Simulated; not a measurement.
## HgBr: computed property card

HgBr:
```
HgBr
1.0
   -2.33390     2.33390     5.63191
    2.33390    -2.33390     5.63191
    2.33390     2.33390    -5.63191
Hg Br
2 2
Direct
  0.88548   0.88548   0.00000
  0.11452   0.11452   0.00000
  0.65668   0.65668   0.00000
  0.34332   0.34332   0.00000
```

Space group I4/mmm (No. 139); conventional cell a = b = 4.6678 Å, c = 11.2638 Å, α = β = γ = 90.00°.

Method: plane-wave PAW r²SCAN+D4. The cell and atoms are relaxed at this level. Other levels are named where they apply.

### Cell and energy

* **Volume per atom**: 30.68 Å³
* **Density**: 7.59 g/cm³
* **Formation energy from the elements (no fitted shifts)**: -0.50 eV/atom

### Electronic structure

Band gap: 2.33 eV (indirect)
Valence-band maximum: off the standard path, at k = (0.099, -0.333, 0.333) in fractions of the reciprocal vectors
Conduction-band minimum: on the Γ–M line, 62 % of the way from Γ (2 equivalent valleys)
Smallest direct gap on the standard path: 2.97 eV
Electron effective mass: 0.16, 0.91, 0.91 mₑ (principal values)
Electron effective mass with spin–orbit coupling: 0.16, 0.93, 0.93 mₑ (principal values)
Hole effective mass: 0.52, 0.62, 6.9 mₑ (principal values)
Hole effective mass with spin–orbit coupling: 0.49, 0.59, 9.2 mₑ (principal values)
HSE06 gap on the r²SCAN+D4 cell: 2.89 eV
Gap with spin–orbit coupling: 2.32 eV

### Mechanics

Bulk modulus (Birch–Murnaghan fit): 18.1 GPa
Pressure derivative B′: 7.6
Elastic constants (relaxed ions, GPa): C11 = 18.6, C12 = 17.6, C13 = 14.9, C33 = 94.8, C44 = 7.8, C66 = 15.9
Mechanical stability: marginal (the smallest eigenvalue of C is near zero)

### Dielectric response

- Electronic dielectric constant ε∞ (DFPT): 4.38 (xx = yy), 8.07 (zz)
- Static dielectric constant ε0 (ions relaxed, cell fixed): 15.5 (xx = yy), 11.8 (zz)
- Born charges (a third of the trace): Hg +1.74, Br -1.74 e

### Phonons

Highest zone-centre frequency (without LO–TO term): 26.1 meV
Zone-centre stability: no imaginary mode at Γ

### Charges

Bader charges: Hg +0.45, Br -0.45 e

Measured values beside these (the calculation is for a static lattice, so differences also hold thermal and zero-point effects unless the basis says static lattice):

| quantity | measured | r²SCAN+D4 | basis and source |
|---|---|---|---|
| ΔH_f (eV/atom) | -0.53 | -0.50 | room temperature; 298 K; as given in Amanda Wang, Ryan Kingsbury, Matthew McDermott et al., Scientific Reports (2021), doi:10.1038/s41598-021-94550-5 |

The first step of the workflow began from a Materials Project structure, measured or hypothetical; the Crystallography Open Database files this formula in space group No. 139, but the cells were not matched. Whether it is the stable phase at ambient conditions was not checked. The cell was relaxed with r²SCAN+D4 under the symmetry of its start. The references are the lowest solids computed at this level, not always the standard phases. Spin–orbit coupling is left out wherever it is not named.

Potentials: the later of the program's two PAW sets.
